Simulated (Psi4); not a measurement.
# CAM-B3LYP/aug-cc-pVTZ run of PH3 (phosphine)

What is the energy change on altering one bond length of PH3 (phosphine) at CAM-B3LYP/aug-cc-pVTZ? 

The calculation is run with Psi4 1.11.

1 further run of the same task is left out (it didn't finish).

**Measured values to compare with.**

NIST CCCBDB quotes, for the gas: dipole moment 0.58 D.

The runs below are set against these values where they give the same quantity.

## 1. The system as given

PH3: 4 atoms, total charge 0, spin state singlet. SMILES: `P`. Geometry: relaxed at PBE0-D4/def2-TZVP.

Bond lengths: P1–H2 1.420 Å, P1–H3 1.420 Å, P1–H4 1.420 Å. Angles: H2–P1–H3 93.1°, H2–P1–H4 93.1°, H3–P1–H4 93.1°.

## 2. Energy and gradient at CAM-B3LYP/aug-cc-pVTZ

h3p.xyz reads:

```xyz
4
H3P
P      0.346000    -0.326500    -0.332800
H      0.630900    -0.034000     1.027000
H     -1.005500    -0.663000    -0.057200
H      0.028700     1.023500    -0.636900
```

h3p.py reads:

```python
import psi4

psi4.set_memory('1600 MB')
psi4.set_num_threads(1)
psi4.core.set_output_file('output.dat', False)

with open('h3p.xyz') as f:
    atoms = ''.join(f.readlines()[2:])
molecule = psi4.geometry('0 1\n' + atoms + 'symmetry c1')

psi4.set_options(dict(puream=True, e_convergence=1e-09, d_convergence=1e-08, scf_type='pk', dft_radial_points=99, dft_spherical_points=590))

e_tot = psi4.gradient("cam-b3lyp/aug-cc-pVTZ")
print('gradient / Eh bohr^-1')
print(e_tot.np.round(6))
```

On the command line:

```
$ python h3p.py
```

output.dat, shortened:

```text
[...]
  Running in c1 symmetry.
[...]
  Nuclear repulsion =   17.542621841641523
[...]
  Multiplicity = 1
[...]
  Nalpha       = 9
  Nbeta        = 9
[...]
    Number of basis functions: 119
[...]
   @RKS iter   1:  -343.11852775349598   -2.93361e-01   2.52261e-03 ADIIS/DIIS
[...]
   @RKS iter   8:  -343.16005160209255   -5.88329e-11   6.33017e-09 DIIS
[...]
    Orbital Energies [Eh]
    ---------------------
    Doubly Occupied:
       1A    -77.160960     2A     -6.626868     3A     -4.789435
       4A     -4.789435     5A     -4.785252     6A     -0.727041
       7A     -0.448528     8A     -0.448494     9A     -0.339124
[...]
  @RKS Final Energy:  -343.16005160209255
   => Energetics <=
    Nuclear Repulsion Energy =             17.5426218416415232
    One-Electron Energy =                -508.4741739770112758
    Two-Electron Energy =                 166.1726225817237719
    DFT Exchange-Correlation Energy =     -18.4011220484465099
    Empirical Dispersion Energy =           0.0000000000000000
    VV10 Nonlocal Energy =                  0.0000000000000000
    Total Energy =                       -343.1600516020924942
[...]
 Multipole Moments:
 ------------------------------------------------------------------------------------
     Multipole            Electronic (a.u.)      Nuclear  (a.u.)        Total (a.u.)
 ------------------------------------------------------------------------------------
 L = 1.  Multiply by 2.5417464519 to convert [e a0] to [Debye]
 Dipole X            :          1.0714900           -1.2197313           -0.1482413
 Dipole Y            :         -1.0111445            1.1510724            0.1399279
 Dipole Z            :         -1.0308343            1.1733711            0.1425368
 Magnitude           :                                                    0.2487409
[...]
  -Total Gradient:
     Atom            X                  Y                   Z
    ------   -----------------  -----------------  -----------------
       1        0.002585381967    -0.002428445608    -0.002510844361
       2       -0.000408819880     0.000724501559     0.001406097331
       3       -0.001411979444     0.000331056585     0.000737447294
       4       -0.000764624547     0.001372944082     0.000367120362
[...]
```

The script printed:

```text
gradient / Eh bohr^-1
[[ 0.002585 -0.002428 -0.002511]
 [-0.000409  0.000725  0.001406]
 [-0.001412  0.000331  0.000737]
 [-0.000765  0.001373  0.000367]]
```

Wall time 57 s (1 thread of Intel Xeon Platinum 8259CL at 2.50GHz (Skylake/Cascade Lake), shared host); peak memory 1.1 GiB.

## 3. The distorted shape: a single-point energy at CAM-B3LYP/aug-cc-pVTZ

run.py reads:

```python
import psi4

psi4.set_memory('1600 MB')
psi4.set_num_threads(1)
psi4.set_output_file('h3p.out', False)

molecule = psi4.geometry("""
0 1
P      0.504648    -1.001493    -0.180752
H      0.789548    -0.708993     1.179048
H     -0.846852    -1.337993     0.094848
H      0.028700     1.023500    -0.636900
symmetry c1
no_reorient
no_com
""")

psi4.set_options({
    'basis': 'aug-cc-pVTZ',
    'reference': 'rks',
    'puream': True,
    'e_convergence': 1e-09,
    'd_convergence': 1e-08,
    'scf_type': 'pk',
    'dft_radial_points': 99,
    'dft_spherical_points': 590,
})

energy_value = psi4.energy("cam-b3lyp", molecule=molecule)
print('E =', round(energy_value, 9))
```

On the command line:

```
$ python run.py
```

h3p.out, shortened:

```text
[...]
  Running in c1 symmetry.
[...]
  Nuclear repulsion =   15.569137306333706
[...]
  Multiplicity = 1
[...]
  Nalpha       = 9
  Nbeta        = 9
[...]
    Number of basis functions: 119
[...]
   @RKS iter   1:  -343.02038569010006   -3.88630e-01   2.67281e-03 ADIIS/DIIS
[...]
   @RKS iter  10:  -343.08340820725874   -5.33191e-11   6.81883e-09 DIIS
[...]
    Orbital Energies [Eh]
    ---------------------
    Doubly Occupied:
       1A    -77.199531     2A     -6.658996     3A     -4.823182
       4A     -4.820746     5A     -4.817305     6A     -0.714762
       7A     -0.459595     8A     -0.387691     9A     -0.336768
[...]
  @RKS Final Energy:  -343.08340820725874
   => Energetics <=
    Nuclear Repulsion Energy =             15.5691373063337064
    One-Electron Energy =                -504.2276712826870835
    Two-Electron Energy =                 163.8821389577280456
    DFT Exchange-Correlation Energy =     -18.3070131886334551
    Empirical Dispersion Energy =           0.0000000000000000
    VV10 Nonlocal Energy =                  0.0000000000000000
    Total Energy =                       -343.0834082072587989
[...]
 Multipole Moments:
 ------------------------------------------------------------------------------------
     Multipole            Electronic (a.u.)      Nuclear  (a.u.)        Total (a.u.)
 ------------------------------------------------------------------------------------
 L = 1.  Multiply by 2.5417464519 to convert [e a0] to [Debye]
 Dipole X            :        -14.3301484           14.2506439           -0.0795045
 Dipole Y            :         30.0951204          -30.3223205           -0.2272001
 Dipole Z            :          4.1715936           -3.9198287            0.2517649
 Magnitude           :                                                    0.3483195
[...]
```

The script printed:

```text
E = -343.083408207
```

It took 29 s on 1 thread of Intel Xeon Platinum 8259CL at 2.50GHz (Skylake/Cascade Lake), shared host; peak memory 1.1 GiB.

## 4. Summary of results

Level: CAM-B3LYP/aug-cc-pVTZ.

```
                                                         quantity          value
                                        first shape: total energy  -343.16005 Eh
                                       first shape: dipole moment         0.63 D
                                         first shape: HOMO energy       -9.23 eV
                                         first shape: LUMO energy        0.17 eV
                                       first shape: HOMO–LUMO gap        9.40 eV
                            first shape: largest force on an atom     0.223 eV/Å
                                    distorted shape: total energy  -343.08341 Eh
                                   distorted shape: dipole moment         0.89 D
                                     distorted shape: HOMO energy       -9.16 eV
                                     distorted shape: LUMO energy       -1.29 eV
                                   distorted shape: HOMO–LUMO gap        7.87 eV
energy change with the P1–H4 bond stretched from 1.420 to 2.130 Å       2.086 eV
```

In words: With the P1–H4 bond stretched from 1.420 to 2.130 Å the energy rises by 2.09 eV (48 kcal/mol). The first shape isn't relaxed at this level, so the change isn't measured from a minimum. Experiment gives 0.58 D for the dipole moment (NIST CCCBDB), so the computed value is 0.05 D (9 %) too high.
